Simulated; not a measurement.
System: chalcopyrite AgAlS₂. Method: revPBE (PAW).

Settings: plane-wave cutoff 520 eV, 8×8×8 k mesh, Fermi–Dirac smearing 0.01 eV, no spin polarisation, scalar-relativistic PAW data made under PBE.

Cell (relaxed at this level):

```cif
data_Ag2Al2S4
_chemical_formula_sum 'Al2 Ag2 S4'
_space_group_name_H-M_alt 'P 1'
_space_group_IT_number 1
_cell_length_a 6.69101
_cell_length_b 6.69101
_cell_length_c 6.69101
_cell_angle_alpha 128.561
_cell_angle_beta 128.561
_cell_angle_gamma 75.717
loop_
_space_group_symop_operation_xyz
  'x, y, z'
loop_
_atom_site_label
_atom_site_type_symbol
_atom_site_fract_x
_atom_site_fract_y
_atom_site_fract_z
_atom_site_occupancy
Al1 Al 0.50000 0.50000 0.00000 1
Al2 Al 0.25000 0.75000 0.50000 1
Ag1 Ag 0.00000 0.00000 0.00000 1
Ag2 Ag 0.75000 0.25000 0.50000 1
S1 S 0.87500 0.82848 0.45348 1
S2 S 0.17152 0.62500 0.04652 1
S3 S 0.37500 0.42152 0.54652 1
S4 S 0.57848 0.12500 0.95348 1
```

Problem. What does this level give for the bulk modulus, band gap, smallest direct gap on the k points sampled and pressure derivative B′ of the bulk modulus?

Solution. 
- bulk modulus = 56.9 GPa
- band gap = 1.91 eV
- smallest direct gap on the k points sampled = 1.92 eV
- pressure derivative B′ of the bulk modulus = 4.9

Measured, for comparison: band gap 3.6 eV (temperature not stated, not corrected to a static lattice, direct or pseudo-direct at Γ; as tabulated in Ghosh et al. (2024), arXiv:2401.16805).

Note: the volume lies 7 % above that of the published cell; the bulk modulus comes from volumes at which shape and atoms were relaxed.

Spin–orbit coupling is not included.
